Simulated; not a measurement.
Computed properties of Pb

Pb (fcc (Cu type), space group No. 225), a = b = c = 4.935 Å, α = β = γ = 90.00°; the cell used has 1 atom.

Space group Fm-3m (No. 225), fcc (Cu type); conventional cell a = b = c = 4.9348 Å, α = β = γ = 90.00°.

Method: the unnamed program at the PBEsol level (PAW). Geometry: relaxed at this level of theory. Other levels are named where they apply.

Cell and energy:

```
Item                  Result
---------------  -----------
Volume per atom     30.04 Å³
Density          11.45 g/cm³
```

Electronic structure:

```
Item                                                                        Result
------------------------------------  --------------------------------------------
Electronic character                                             metallic (no gap)
Density of states at the Fermi level  0.50 states/eV per atom (mean over ±0.08 eV)
```

Mechanics:

```
Property                                                                      Result
--------------------------------------------  --------------------------------------
Bulk modulus (Birch–Murnaghan fit)                                          47.7 GPa
Pressure derivative B′                                                           5.1
Elastic constants (relaxed ions, GPa)             C11 = 54.8, C12 = 43.4, C44 = 18.7
Mechanical stability                          stable (all eigenvalues of C positive)
Hill bulk and shear moduli                                         47.2 and 11.6 GPa
Young's modulus                                                             32.2 GPa
Poisson's ratio                                                                 0.39
Debye temperature from the elastic constants                                   109 K
```

Measured values beside these (the calculation is for a static lattice, so differences also hold thermal and zero-point effects unless the basis says static lattice):

```tsv
quantity	measured	PBEsol	basis and source
a (Å)	4.902	4.935	static lattice; 0 K; as given in Gábor I. Csonka, John P. Perdew, Adrienn Ruzsinszky et al., Physical Review B (2009), arXiv:0903.4037
B₀ (GPa)	47.0	47.7	static lattice; 0 K; corrected for temperature and zero-point phonon effects; as given in H. Levämäki, M. P. J. Punkkinen, K. Kokko et al., Physical Review B (2014), arXiv:1402.3671
C11 (GPa)	50.0	54.8	temperature not stated; as given in Tobias Brink, Lena Langenohl, Hanna Bishara et al., Physical review. B. (2023), arXiv:2211.14170
C12 (GPa)	42.0	43.4	temperature not stated; as given in Tobias Brink, Lena Langenohl, Hanna Bishara et al., Physical review. B. (2023), arXiv:2211.14170
C44 (GPa)	15.0	18.7	temperature not stated; as given in Tobias Brink, Lena Langenohl, Hanna Bishara et al., Physical review. B. (2023), arXiv:2211.14170
```

The cell was relaxed with PBEsol under the symmetry of its start. As this level gives no gap, shear constants depend on the k-mesh and smearing (Fermi–Dirac, 0.1 eV here). Scalar-relativistic: spin–orbit coupling is off unless named, which matters more the heavier the elements.

Potentials: the later of the program's two PAW sets.
